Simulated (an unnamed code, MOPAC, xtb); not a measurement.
Diatomic NO, multiplicity 2 (the spin of the measured ground state).

The constants come from a fifth-degree fit in 1/R (seven points, main isotopes). Runs in def2 and cc sets follow the lowest solution found near the PBE0 minimum.

Codes used: the unnamed code with Gaussian orbitals; MOPAC for AM1, PM3, PM6, PM7 (differences of heats of formation); xtb for the GFN methods.  The GFN methods have no spin term and hold the electronic entropy of 300 K.

```tsv
level	r_e (Å)	ω_e (cm⁻¹)	ω_e x_e (cm⁻¹)	α_e (cm⁻¹)	D_e (eV)	dipole (D)
AM1	1.115	2415	8.0	0.0073	-	-
PM3	1.127	2341	13	0.011	-	-
PM6	1.135	2026	7.0	0.0092	-	-
PM7	1.135	2071	8.2	0.0094	-	-
GFN1-xTB	1.151	1975	11	0.016	-	-
GFN2-xTB	1.155	1951	11	0.016	-	-
SVWN5/def2-TZVPP	1.147	1954	13	0.016	8.61	0.25
PBE/def2-TZVPP	1.158	1892	12	0.016	7.46	0.21
r2SCAN/def2-TZVPP	1.148	1959	12	0.016	6.60	0.16
B97M-V/def2-TZVPP	1.142	1992	12	0.016	6.54	0.16
B3LYP/def2-TZVPP	1.145	1977	12	0.016	6.72	0.13
PBE0/def2-TZVPP	1.140	2031	12	0.015	6.64	0.14
BHLYP/def2-TZVPP	1.128	2118	12	0.015	5.75	0.05
CAM-B3LYP/def2-TZVPP	1.139	2033	12	0.015	6.73	0.12
wB97X-V/def2-TZVPP	1.142	2036	11	0.015	6.81	0.13
wB97M-V/def2-TZVPP	1.141	2027	11	0.015	6.71	0.14
B2PLYP/def2-TZVPP	1.152	1897	7.3	0.017	6.65	-
```

D_e counts from each atom's lowest state at the same level, without counterpoise or zero-point energy.

Frozen-core correlation. The state that AM1, PM3, PM6, PM7 reach isn't checked; PM7 holds dispersion and hydrogen-bond terms.

Measured for the ground state: r_e 1.1508 Å, ω_e 1904.1 cm-1, ω_e x_e 14.088 cm-1, B_e 1.7049 cm-1, α_e 0.017542 cm-1 [Irikura, J. Phys. Chem. Ref. Data 36, 389 (2007)]. D_0 6.499 eV [from 0 K enthalpies of formation in NIST CCCBDB]. dipole 0.157 D [compilation of Liu, Meijer and Pérez-Ríos].
